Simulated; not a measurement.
Relaxed bulk SbPt:

```cif
data_structure
_symmetry_space_group_name_H-M 'P6_3/mmc'
_symmetry_Int_Tables_number 194
_cell_length_a 4.2275
_cell_length_b 4.2275
_cell_length_c 5.5473
_cell_angle_alpha 90.000
_cell_angle_beta 90.000
_cell_angle_gamma 120.000
_cell_volume 85.86
loop_
_atom_site_label
_atom_site_type_symbol
_atom_site_symmetry_multiplicity
_atom_site_Wyckoff_symbol
_atom_site_fract_x
_atom_site_fract_y
_atom_site_fract_z
_atom_site_occupancy
Sb1 Sb 2 c 0.33333 0.66667 0.25000 1
Pt1 Pt 2 a 0.00000 0.00000 0.00000 1
```

Miller indices refer to the conventional cell of P6_3/mmc (No. 194), a = 4.228 Å, b = 4.228 Å, c = 5.547 Å, α = 90.00°, β = 90.00°, γ = 120.00°.

The (101) slab of 13 planes, 9.2 Å thick with 15 Å of vacuum as cut; outer planes Pt (top) and Pt (bottom).

Computed with DFT PBE, scalar-relativistic, plane waves, PAW. Cutoff 420 eV; k points 9×5×1 on the computed 13-atom cell (Γ-centred); Gaussian smearing, width 0.10 eV; no spin polarisation. The cell repeats along c with a dipole correction in the vacuum.

The slab isn't stoichiometric (Sb6Pt7), so its surface energy depends on the chemical potentials; it is given with the excess atoms taken from the element's standard state, a limit at which the compound may itself be unstable, so the figure can be too low. The slab's middle planes relax by over 3 % too, so it holds no bulk-like region.

Results for the relaxed slab:

```
Surface energy with the excess atoms taken from the elements : 0.81 J/m²
Work function                                                : 4.88 eV
```

Relaxation lowers the energy by 0.289 J/m² a face; the largest move is 0.566 Å.

```csv
plane (bottom to top),atoms,"spacing to next, bulk (Å)",relaxed (Å),change (%)
1,Pt,1.273,0.647,-49.2
2,Sb,0.255,0.492,+93.4
3,Pt,0.255,0.173,-32.1
4,Sb,1.273,1.223,-4.0
5,Pt,1.273,1.379,+8.3
6,Sb,0.255,0.164,-35.6
7,Pt,0.255,0.164,-35.6
8,Sb,1.273,1.379,+8.3
9,Pt,1.273,1.223,-4.0
10,Sb,0.255,0.173,-32.1
11,Pt,0.255,0.492,+93.4
12,Sb,1.273,0.647,-49.2
13,Pt,,,
```

Spin-orbit coupling is left out, which matters for the bands of heavy elements.

Run times: 6 of the runs behind this took 4.2 s to 38 min of wall time each (median 43 s), on 1 to 2 threads of AMD EPYC 7B13 (Zen 3), where recorded. For example: PBE cell relaxation (4 atoms), 52 s on 2 threads; PBE single point (2 runs, 4 to 13 atoms), 33 s to 3.6 min each on one thread; PBE relaxation (13 atoms), 38 min on one thread. Each time covers all that its run computed. Some hosts were shared, and the program was a development build.
